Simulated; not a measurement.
Equilibrium lattice constant a of some solids

Method: revPBE (plane waves, PAW). References are measured values corrected to a static lattice. The table is a random draw of 10 from 12 solids with such references.

Values in Å.

| solid | reference | revPBE | error (%) |
|---|---|---|---|
| zinc-blende AlAs | 5.649 | ? | ? |
| bcc Ta | 3.299 | 3.333 | +1.03 |
| fcc Rh | 3.794 | 3.847 | +1.40 |
| bcc Cs | 6.039 | 6.370 | +5.48 |
| zinc-blende BP | 4.525 | 4.568 | +0.95 |
| bcc W | 3.16 | 3.193 | +1.04 |
| fcc Ag | 4.062 | 4.192 | +3.20 |
| fcc Cu | 3.595 | 3.660 | +1.81 |
| bcc K | 5.212 | 5.421 | +4.01 |
| fcc Sr | 6.045 | 6.126 | +1.34 |

Estimate the withheld revPBE value.

The errors of the other rows run from +0.95 % to +5.48 %, with a median of +1.40 %; carried to the reference 5.649 it gives 5.728 Å. The run gives 5.761 Å (+1.98 %); the row was picked among those where that median comes within half of the row's own error. Over these 10 solids the mean error is +2.22 %, the mean absolute error 2.22 % (median 1.60 %), and the worst case bcc Cs at +5.48 %; the value is too high in 10 of 10 cases. Over all 12 the mean error is +1.83 % and the mean absolute error 1.88 % (median 1.37 %).

All these references are brought to a static lattice.

Spin–orbit coupling is left out, also for the solids with elements from indium on (bcc Ta, bcc Cs, bcc W); its size isn't shown.

Differences are worked out from the printed values.

Caveats: the program's density-functional and Hartree–Fock values are scalar-relativistic unless marked +SOC, with PAW data made under PBE.

The program's runs of the crystals in the table have no spin polarisation.

Not in this set, of the solids of all kinds but layered and molecular ones with a reference value in our tables and a result at some level: 281 for a reference at room or unstated temperature (rock-salt AgBr, CsCl-type AgCd, rock-salt AgCl, wurtzite AgI, zinc-blende AgI and 276 more); 57 for no value at revPBE (not run, a failed fit, an unstable or unbound cell, or a value held back for tests); 10 for a high-temperature or high-pressure phase (wurtzite BN, rock-salt InTe, β-phase Mn, fluorite PbF2, cubic perovskite SrHfO3 and 5 more); 3 for a cell known from the COD alone (corundum Ga2O3, rutile MgH2, wurtzite MgTe). These can be a level's worst cases. At least 60 more with a reference value are held back for tests. The metals Ce to Yb are counted apart.

References as tabulated in Mejia-Rodriguez and Trickey (2018), arXiv:1807.09216; Csonka et al. (2009), arXiv:0903.4037.
